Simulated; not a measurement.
# Data sheet: BaTe (DFT)

BaTe:
```yaml
crystal:
  lattice:
    - [0.00000, 3.53167, 3.53167]
    - [3.53167, 0.00000, 3.53167]
    - [3.53167, 3.53167, 0.00000]
  atoms:
    - { symbol: Ba, position: [0.00000, 0.00000, 0.00000] }
    - { symbol: Te, position: [0.50000, 0.50000, 0.50000] }
```

Space group Fm-3m (No. 225), rock salt; conventional cell a = b = c = 7.063 Å, α = β = γ = 90.00°.

Method: r²SCAN (plane waves, PAW). The cell and atoms are relaxed at this level. Other levels are named where they apply.

### Cell and energy

| Quantity | Value |
|---|---|
| Volume per atom | 44.05 Å³ |
| Density | 4.99 g/cm³ |
| Formation energy from the elements (no fitted shifts) | -2.12 eV/atom |

### Electronic structure

| Item | Result |
|---|---|
| Band gap | 2.00 eV (indirect) |
| Valence-band maximum | at Γ |
| Conduction-band minimum | at X (3 equivalent valleys) |
| Smallest direct gap on the standard path | 2.36 eV |
| Electron effective mass | 0.28, 0.28, 1.3 mₑ (principal values) |
| Electron effective mass with spin–orbit coupling | 0.28, 0.28, 1.3 mₑ (principal values) |
| Hole effective mass, band 1 of 3 at the edge | 1.4 along [100], 1.4 along [110], 0.62 along [111] (mₑ) |
| Hole effective mass, band 2 of 3 at the edge | 1.4 along [100], 0.49 along [110], 0.62 along [111] (mₑ) |
| Hole effective mass, band 3 of 3 at the edge | 0.18 along [100], 0.23 along [110], 0.26 along [111] (mₑ) |
| Hole effective mass with spin–orbit coupling, band 1 of 2 at the edge | 1.3 along [100], 0.69 along [110], 0.56 along [111] (mₑ) |
| Hole effective mass with spin–orbit coupling, band 2 of 2 at the edge | 0.22 along [100], 0.26 along [110], 0.29 along [111] (mₑ) |
| HSE06 gap on the r²SCAN cell | 2.35 eV |
| Gap with spin–orbit coupling | 1.74 eV |

### Mechanics

| Quantity | Value |
|---|---|
| Bulk modulus (Birch–Murnaghan fit) | 306 kbar |
| Pressure derivative B′ | 4.4 |
| Elastic constants (relaxed ions, GPa) | C11 = 72.7, C12 = 9.6, C44 = 12.1 |
| Mechanical stability | stable (all eigenvalues of C positive) |
| Hill bulk and shear moduli | 30.6 and 18.0 GPa |
| Young's modulus | 45.1 GPa |
| Poisson's ratio | 0.25 |
| Debye temperature from the elastic constants | 178 K |

### Dielectric response

| Quantity | Result |
|---|---|
| Electronic dielectric constant ε∞ (DFPT) | 5.31 |
| Static dielectric constant ε0 (ions relaxed, cell fixed) | 11.5 |
| Born charges (a third of the trace) | Ba +2.53, Te -2.53 e |

### Phonons

| Property | Value |
|---|---|
| Highest zone-centre frequency (without LO–TO term) | 93 cm⁻¹ |
| Zone-centre stability | no imaginary mode at Γ |

### Charges

| Quantity | Value |
|---|---|
| Bader charges | Ba +1.43, Te -1.43 e |

Measured values beside these (the calculation is for a static lattice, so differences also hold thermal and zero-point effects unless the basis says static lattice):

| quantity | measured | r²SCAN | basis and source |
|---|---|---|---|
| gap (eV) | 3.08 | 2.00 (1.74 with spin–orbit coupling); HSE06 2.35 | optical gap; below room temperature; 113 K; as given in M J Lucero, T M Henderson, G E Scuseria, Journal of Physics Condensed Matter (2012), arXiv:1111.4515 |
| a (Å) | 7.007 | 7.063 | room temperature; as given in M J Lucero, T M Henderson, G E Scuseria, Journal of Physics Condensed Matter (2012), arXiv:1111.4515 |

The r²SCAN relaxation kept the symmetry of its start. The references are the lowest solids computed at this level, not always the standard phases. Scalar-relativistic: spin–orbit coupling is off unless named, which matters more the heavier the elements.

Potentials: the later of the program's two PAW sets.
